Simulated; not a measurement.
bcc V, cohesive energy

Reference value: 5.34 eV/atom (measured, finite-temperature (and zero-point) corrections as in the cited sets; as tabulated in Jana et al. (2018), arXiv:1807.00350).

Problem. What do LDA, PBE, PBE-D4, r²SCAN+rVV10, r²SCAN0 give, and how far is each from the reference?

Solution. 
```json
[
 {"level (code)": "LDA", "value (eV/atom)": "6.69", "cell (Å³/atom)": "12.53", "error (eV/atom)": "+1.35"},
 {"level (code)": "PBE", "value (eV/atom)": "5.39", "cell (Å³/atom)": "13.46", "error (eV/atom)": "+0.05"},
 {"level (code)": "PBE-D4", "value (eV/atom)": "5.72", "cell (Å³/atom)": "13.18", "error (eV/atom)": "+0.38"},
 {"level (code)": "r²SCAN+rVV10", "value (eV/atom)": "4.93", "cell (Å³/atom)": "13.17", "error (eV/atom)": "-0.41"},
 {"level (code)": "r²SCAN0", "value (eV/atom)": "2.97", "cell (Å³/atom)": "12.93", "error (eV/atom)": "-2.37"}
]
```

Leaving aside PBE (doubt noted below), PBE-D4 (doubt noted below), r²SCAN0 (doubt noted below): Of the ranked levels r²SCAN+rVV10 (-0.41 eV/atom) comes nearest. Among them LDA (+1.35 eV/atom) misses by most. No ranked level lands within 0.2 eV/atom. Even the nearest is off by 0.41 eV/atom.

Free atoms are spin-polarised, in the lowest state found; at levels without +SOC their spin–orbit coupling is left out.  PBE, PBE-D4, r²SCAN0: the free atom's electronic state is in doubt. Each level is taken at its own relaxed cell. Cutoffs and k meshes differ between the levels. The program's density-functional and Hartree–Fock values are scalar-relativistic unless marked +SOC, with PAW data made under PBE.

Differences are worked out from the printed values.

The program is a first-principles code.
